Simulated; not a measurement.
In LDA (plane waves, PAW), CeO₂ in the fluorite structure (Fm-3m) relaxes to a = 5.359 Å. Ce has 8 nearest neighbours from 2.32 Å (cubic); O has 4 nearest neighbours from 2.32 Å (tetrahedral). Its formation energy from the elements is -3.57 eV/atom, with no fitted shifts.

It is gapped at this level: 1.98 eV (indirect). The valence maximum lies on the K–Γ line, 28 % of the way from K and the conduction minimum at L (4 equivalent valleys). The electron mass is 1.2, 10, 10 mₑ (principal values). The hole mass is 1.1, 1.2, 1.9 mₑ (principal values).

The bulk modulus is 205 GPa. The relaxed-ion elastic constants in GPa are C11 = 375, C12 = 120, C44 = 67.2. The elastic constants imply a Debye temperature near 487 K. Perturbation theory gives ε∞ = 7.81. Letting the ions move raises it to ε0 = 26.9. Born charges are Ce +5.77, O -2.89 e. The phonon dispersion is stable (no imaginary branch). Without the LO–TO term the highest mode at Γ lies at 445 cm^-1.

Measured, for comparison: a (Å) 5.391 [0 K or low temperature; 0 K; as given in arXiv:2411.06536] against 5.359; B₀ (GPa) 220 [room temperature; as given in High Pressure Brillouin Spectroscopy and X-ray Diffraction of Cerium Dioxide, PMC8269805] against 205; ε∞ 5.31 [temperature not stated; as given in Toward a consistent prediction of defect chemistry in CeO2 (PMC9835833)] against 7.81. The calculation is for a static lattice.

Symmetry was held in the LDA relaxation. The run is not spin-polarised. The 4f shell is in the valence. No Hubbard U is applied. The references are the lowest solids computed at this level, not always the standard phases (solids in place of the gases). Spin–orbit coupling is left out wherever it is not named.

Potentials: the earlier of the program's two PAW sets. The files were generated under PBE; for other functionals the program regenerates the frozen cores, and for LDA and PBEsol the local potential too.
